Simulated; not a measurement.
**Question.** KCl (rock salt, Fm-3m) is relaxed with DFT-LDA with PAW potentials. What lattice parameters of the conventional cell result?

**Answer.** a = 6.076 Å.

**Question.** Is it a metal or does it have a gap at this level?

**Answer.** A gap of 5.11 eV, direct.

Measured, for comparison: gap (eV) 8.50 [temperature not stated; as given in David Koller, Peter Blaha, Fabien Tran, Journal of Physics Condensed Matter (2013), arXiv:1304.4470] against 5.11; a (Å) 6.248 [0 K or low temperature; as given in Klaus Doll, Hermann Stoll, Physical review. B, Condensed matter (1997), arXiv:cond-mat/9707218] against 6.076. The calculation is for a static lattice.

The cell was relaxed with LDA under the symmetry of its start; phonons on a q-mesh show no instability.

Potentials: the later of the program's two PAW sets.
